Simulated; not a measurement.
MoSe2, first-principles data

MoSe₂:
```
CELL_PARAMETERS angstrom
      3.24836     0.00000     0.00000
     -1.62418     2.81316     0.00000
      0.00000     0.00000    12.74184
ATOMIC_POSITIONS crystal
  Mo 0.33333 0.66667 0.25000
  Mo 0.66667 0.33333 0.75000
  Se 0.33333 0.66667 0.61993
  Se 0.66667 0.33333 0.11993
  Se 0.66667 0.33333 0.38007
  Se 0.33333 0.66667 0.88007
```

Space group P6_3/mmc (No. 194); conventional cell a = 3.2484 Å, b = 3.2484 Å, c = 12.7418 Å, α = 90.00°, β = 90.00°, γ = 120.00°.

Method: DFT-LDA with PAW potentials. Structure relaxed to zero pressure with the same functional. Other levels are named where they apply.

**Cell and energy**

Volume per atom: 19.41 Å³
Density: 7.24 g/cm³
Formation energy from the elements (no fitted shifts): -70 kJ/mol of atoms

**Electronic structure**

- Band gap = 0.72 eV (indirect)
- Valence-band maximum = at Γ
- Conduction-band minimum = on the K–Γ line, 45 % of the way from K (6 equivalent valleys)
- Smallest direct gap on the standard path = 1.52 eV
- Electron effective mass = 0.44, 0.44, 0.64 mₑ (principal values)
- Electron effective mass with spin–orbit coupling = 0.45, 0.45, 0.64 mₑ (principal values)
- Hole effective mass = 0.79, 0.79, 1.4 mₑ (principal values)
- Hole effective mass with spin–orbit coupling = 0.79, 0.79, 1.4 mₑ (principal values)
- HSE06 gap on the LDA cell = 1.25 eV
- Gap with spin–orbit coupling = 0.71 eV

**Mechanics**

Bulk modulus (Birch–Murnaghan fit): 40.0 GPa
Pressure derivative B′: 14.0

**Dielectric response**

* **Electronic dielectric constant ε∞ (DFPT)**: 16.8 (xx = yy), 8.80 (zz)
* **Born charges (a third of the trace)**: Mo -1.64, Se +0.82 e

Measured values beside these (the calculation is for a static lattice, so differences also hold thermal and zero-point effects unless the basis says static lattice):

```tsv
quantity	measured	LDA	basis and source
gap (eV)	1.09	0.72 (0.71 with spin–orbit coupling); HSE06 1.25	bulk 2H; room temperature; as given in Carlos M. O. Bastos, Rafael Besse, Juarez L. F. Da Silva et al., Physical Review Materials (2019), arXiv:1903.08112
a (Å)	3.289	3.248	room temperature; 300 K; as given in arXiv:1605.07067
c (Å)	12.927	12.742	room temperature; 300 K; as given in arXiv:1605.07067
```

Symmetry was held in the LDA relaxation. The run is not spin-polarised. A crystal of weakly bound layers computed without a dispersion correction: the cell and the soft elastic constants depend strongly on that. The references are the lowest solids computed at this level, not always the standard phases. Scalar-relativistic: spin–orbit coupling is off unless named, which matters more the heavier the elements.

Potentials: the later of the program's two PAW sets.
